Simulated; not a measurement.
# SiC+ (doublet): correlated methods under varied settings, part 2 of 2

Gaussian basis; the settings change from run to run.

### 7 CCSDT on UHF/cc-pVDZ

in.yaml

```yaml
crystal:
  periodic: [false, false, false]
  atoms:
    - {symbol: Si, position_ang: [0.000000, 0.000000, 0.000000]}
    - {symbol: C, position_ang: [0.000000, 0.000000, 1.836500]}
basis:
  gaussian: {orbitals: cc-pVDZ}
total_charge: 1
magnetization: {spin_polarized: true, initial_magnetization: 1}
correlation: {method: ccsdt, electrons: outside_noble_gas, diis_vectors: 12}
```

Launch:

```console
> dft run in.yaml --threads 1 --pin off --events-out ev --progress --plain --max-ram 2393MiB
```

What it wrote:

```text
Functional definition: HF
  name "HF"
  cite "Fock, Z. Phys. 61, 126 (1930) doi:10.1007/BF01340294"
  parent pbe
  exchange = exact_x
  correlation = 0
584 factors; integrals over basis functions are off by at most 1.6e-7 eV
mean field evaluation 1: about -8872.8575 eV, gradient 2.1e1 eV
mean field evaluation 2: about -8872.8608 eV, gradient 2.1e1 eV
mean field evaluation 4: about -8876.6669 eV, gradient 2.1e0 eV
mean field evaluation 8: about -8876.9336 eV, gradient 1.1e0 eV
mean field evaluation 16: about -8878.3499 eV, gradient 5.5e-6 eV
mean field evaluation 32: about -8878.3499 eV, gradient 1.9e-5 eV
mean field evaluation 64: about -8876.7483 eV, gradient 6.4e-1 eV
mean field evaluation 96: about -8876.7560 eV, gradient 3.3e-1 eV
mean field evaluation 128: about -8876.9801 eV, gradient 9.8e-4 eV
mean field evaluation 160: about -8878.2200 eV, gradient 2.6e-3 eV
mean field evaluation 192: about -8876.0423 eV, gradient 1.3e1 eV
mean field evaluation 224: about -8879.2449 eV, gradient 6.2e-1 eV
mean field evaluation 256: about -8879.3228 eV, gradient 5.4e-1 eV
mean field evaluation 288: about -8879.4390 eV, gradient 3.5e-1 eV
mean field evaluation 320: about -8878.2056 eV, gradient 4.5e-3 eV
mean field evaluation 352: about -8879.4447 eV, gradient 2.2e-6 eV
mean field evaluation 384: about -8878.2029 eV, gradient 9.5e-2 eV
mean field evaluation 416: about -8871.9284 eV, gradient 1.5e1 eV
mean field evaluation 448: about -8879.4447 eV, gradient 3.0e-3 eV
mean field evaluation 480: about -8878.2121 eV, gradient 5.6e-4 eV
mean field evaluation 512: about -8878.2113 eV, gradient 4.1e-2 eV
mean field evaluation 544: about -8877.9879 eV, gradient 1.3e0 eV
mean field evaluation 576: about -8878.2099 eV, gradient 1.9e-1 eV
mean field evaluation 608: about -8878.2147 eV, gradient 7.7e-2 eV
mean field evaluation 640: about -8878.2122 eV, gradient 3.2e-1 eV
mean field evaluation 672: about -8878.5081 eV, gradient 3.8e0 eV
mean field evaluation 704: about -8878.2140 eV, gradient 8.8e-2 eV
mean field evaluation 736: about -8878.2129 eV, gradient 1.0e-1 eV
mean field evaluation 768: about -8878.2032 eV, gradient 4.0e-3 eV
mean field evaluation 800: about -8878.9323 eV, gradient 2.5e0 eV
mean field evaluation 832: about -8878.2188 eV, gradient 2.0e-4 eV
mean field evaluation 864: about -8875.9103 eV, gradient 2.1e-1 eV
mean field evaluation 896: about -8875.3920 eV, gradient 3.5e-1 eV
mean field evaluation 928: about -8874.4895 eV, gradient 7.3e-1 eV
mean field evaluation 960: about -8874.4228 eV, gradient 3.9e0 eV
mean field evaluation 992: about -8877.3900 eV, gradient 2.2e0 eV
mean field evaluation 1024: about -8872.3412 eV, gradient 1.3e1 eV
mean field evaluation 1056: about -8876.7451 eV, gradient 4.2e-1 eV
mean field evaluation 1088: about -8876.7029 eV, gradient 5.6e-1 eV
mean field evaluation 1120: about -8872.9932 eV, gradient 2.8e-1 eV
mean field evaluation 1152: about -8879.2208 eV, gradient 5.9e-2 eV
mean field evaluation 1184: about -8877.8321 eV, gradient 3.0e-1 eV
mean field evaluation 1216: about -8877.5802 eV, gradient 7.3e0 eV
mean field evaluation 1248: about -8879.2073 eV, gradient 1.7e-1 eV
mean field evaluation 1280: about -8878.2032 eV, gradient 1.8e-3 eV
mean field evaluation 1312: about -8877.8542 eV, gradient 4.9e-1 eV
mean field evaluation 1344: about -8878.2188 eV, gradient 1.8e-4 eV
mean field evaluation 1376: about -8878.2188 eV, gradient 6.7e-3 eV
mean field evaluation 1408: about -8876.8876 eV, gradient 1.1e0 eV
mean field evaluation 1440: about -8876.6808 eV, gradient 5.0e-1 eV
mean field evaluation 1472: about -8879.2044 eV, gradient 2.4e-1 eV
mean field evaluation 1504: about -8876.9790 eV, gradient 1.2e-1 eV
mean field evaluation 1536: about -8876.7949 eV, gradient 3.6e-1 eV
mean field evaluation 1568: about -8876.5874 eV, gradient 2.0e0 eV
mean field evaluation 1600: about -8875.8299 eV, gradient 6.7e0 eV
mean field evaluation 1632: about -8878.2032 eV, gradient 1.3e-3 eV
mean field evaluation 1664: about -8877.9732 eV, gradient 8.9e-1 eV
mean field evaluation 1696: about -8878.2173 eV, gradient 2.5e-1 eV
mean field evaluation 1728: about -8878.2188 eV, gradient 4.3e-3 eV
mean field evaluation 1760: about -8876.8315 eV, gradient 3.8e-1 eV
mean field evaluation 1792: about -8877.3352 eV, gradient 3.1e0 eV
mean field evaluation 1824: about -8877.5331 eV, gradient 2.5e-2 eV
mean field -8879.44465908 eV, -326.3135725173 hartree, gradient 2.2e-6 eV, S^2 1.904499; 28 other end points of the search recorded, 0 dependent functions left out
determinant -8879.44465908 eV, -326.3135725173 hartree, with singles and doubles -8883.46478498 eV, -326.4613094195 hartree
determinant -8879.22092842 eV, -326.3053505675 hartree, with singles and doubles -8883.50807405 eV, -326.4629002632 hartree
determinant -8879.20942311 eV, -326.3049277549 hartree, with singles and doubles -8883.46500988 eV, -326.4613176841 hartree
determinant -8878.34993423 eV, -326.2733421213 hartree, with singles and doubles -8882.30390554 eV, -326.4186478868 hartree
determinant -8878.21882232 eV, -326.2685238475 hartree, with singles and doubles -8882.70637364 eV, -326.4334383166 hartree
determinant -8877.53647453 eV, -326.2434480285 hartree, with singles and doubles -8882.48163128 eV, -326.4251791871 hartree
determinant -8877.38571456 eV, -326.2379077020 hartree, with singles and doubles -8881.98233410 eV, -326.4068303542 hartree
determinant -8877.22596778 eV, -326.2320371162 hartree, with singles and doubles -8882.25892526 eV, -326.4169948920 hartree
determinant -8876.98013641 eV, -326.2230029797 hartree, with singles and doubles -8882.47955970 eV, -326.4251030582 hartree
determinant -8875.97423151 eV, -326.1860366565 hartree, with singles and doubles -8879.83483451 eV, -326.3279111999 hartree
determinant -8879.44465908 eV, -326.3135725173 hartree, with singles and doubles -8883.52163455 eV, -326.4633986025 hartree
determinant -8879.22092842 eV, -326.3053505675 hartree, with singles and doubles -8883.55809387 eV, -326.4647384578 hartree
determinant -8879.20942311 eV, -326.3049277549 hartree, with singles and doubles -8883.52478413 eV, -326.4635143475 hartree
6 core orbitals not correlated: weight in the atoms' cores, before any rotation towards them, 1.000 or more for the frozen orbitals, at most 0.000 for the correlated occupied ones
reference -8879.22092842 eV, -326.3053505675 hartree; 4, 3 occupied and 22, 23 virtual orbitals, 584 factors
second order -3.11969450 eV of doubles, -0.00000000 eV of singles
cycle   1  -3.74969497 eV  change   -6.3e-1 eV  update   9.5e-2
cycle   2  -4.19846311 eV  change   -4.5e-1 eV  update   5.5e-2
cycle   3  -4.38248596 eV  change   -1.8e-1 eV  update   4.1e-2
cycle   4  -4.46858637 eV  change   -8.6e-2 eV  update   3.2e-2
cycle   5  -4.52542362 eV  change   -5.7e-2 eV  update   2.7e-2
cycle   6  -4.57904185 eV  change   -5.4e-2 eV  update   2.6e-2
cycle   7  -4.64696274 eV  change   -6.8e-2 eV  update   2.5e-2
cycle   8  -4.85699590 eV  change   -2.1e-1 eV  update   2.4e-2
cycle   9  -5.06626643 eV  change   -2.1e-1 eV  update   1.9e-2
cycle  10  -5.13028144 eV  change   -6.4e-2 eV  update   8.7e-3
cycle  11  -5.15961493 eV  change   -2.9e-2 eV  update   3.9e-3
cycle  12  -5.14272653 eV  change    1.7e-2 eV  update   2.0e-3
cycle  13  -5.17340643 eV  change   -3.1e-2 eV  update   1.6e-3
cycle  14  -5.15249614 eV  change    2.1e-2 eV  update   1.9e-3
cycle  15  -5.15511295 eV  change   -2.6e-3 eV  update   5.7e-4
cycle  16  -5.15286887 eV  change    2.2e-3 eV  update   3.2e-4
cycle  17  -5.15480731 eV  change   -1.9e-3 eV  update   3.8e-4
cycle  18  -5.15491261 eV  change   -1.1e-4 eV  update   2.2e-4
cycle  19  -5.15517458 eV  change   -2.6e-4 eV  update   1.8e-4
cycle  20  -5.15568438 eV  change   -5.1e-4 eV  update   1.5e-4
cycle  21  -5.15671060 eV  change   -1.0e-3 eV  update   9.6e-5
cycle  22  -5.15647948 eV  change    2.3e-4 eV  update   4.7e-5
cycle  23  -5.15642069 eV  change    5.9e-5 eV  update   2.6e-5
cycle  24  -5.15642381 eV  change   -3.1e-6 eV  update   1.6e-5
cycle  25  -5.15641948 eV  change    4.3e-6 eV  update   8.9e-6
cycle  26  -5.15641809 eV  change    1.4e-6 eV  update   4.5e-6
cycle  27  -5.15641701 eV  change    1.1e-6 eV  update   2.5e-6
cycle  28  -5.15641685 eV  change    1.5e-7 eV  update   1.6e-6
cycle  29  -5.15641851 eV  change   -1.7e-6 eV  update   8.5e-7
cycle  30  -5.15641719 eV  change    1.3e-6 eV  update   5.5e-7
cycle  31  -5.15641844 eV  change   -1.3e-6 eV  update   4.4e-7
cycle  32  -5.15641866 eV  change   -2.2e-7 eV  update   3.0e-7
cycle  33  -5.15641892 eV  change   -2.6e-7 eV  update   2.5e-7
WARN: the results are in doubt because among natural orbitals full CI differs from the method by +1.501 eV
Total energy: -8884.37734735 eV, -326.4948454677 hartree
In doubt: among natural orbitals full CI differs from the method by +1.501 eV
```

Run time: 14 s. Hardware: 1 thread of Arm Neoverse V1, shared host.

From the report: ⟨S²⟩ of the determinant 1.778 (pure doublet: 0.75); correlation -5.1564 eV; T1 0.046; largest double amplitude 0.59. The determinant is far from a pure spin state, so its energy mixes those of several spin states (harmless only where they are near-degenerate, as at dissociation). The program marks this result as in doubt; its last lines say why.

### 8 The runs in one table

Where basis and cores are those of an earlier FCI/cc-pVDZ run (-8883.2178 eV), and the state is the same kind, the miss against it is given. † marks a result that the program doubts.

```csv
level,correlated,functions,energy (eV),from FCI (meV),time
CISD/def2-mTZVP,outside noble gas,41,-8882.5095,,1.5 s
"NEVPT2(7,6)/cc-pVDZ (mean of several states) †",outside noble gas,32,-8882.0071,,2.7 s
"CCSD/def2-mTZVP (beside a point charge, on B3LYP orbitals) †",outside noble gas,41,-8887.6071,,13 s
"NEVPT4(SD)(7,7)/6-31G (beside a point charge)",valence,22,-8878.0726,,5.5 s
BCCD(T) on ROHF/aug-cc-pVDZ (beside a point charge),outside noble gas,50,-8885.1103,,24 s
CCSDT on UHF/cc-pVDZ †,outside noble gas,32,-8884.3773,-1159.5,14 s
```

### 9 What came out

The summary covers parts 1 to 2.

| quantity | value |
| --- | --- |
| runs | 6 |
| quickest | CISD/def2-mTZVP, 1.5 s |
| slowest | BCCD(T) on ROHF/aug-cc-pVDZ (beside a point charge), 24 s |

What this shows: Total energies in different bases, with other cores or another treatment of relativity can't be set against each other. BCCD(T) on ROHF/aug-cc-pVDZ (beside a point charge) took 16 times as long as CISD/def2-mTZVP; the jobs differ in more than the method.
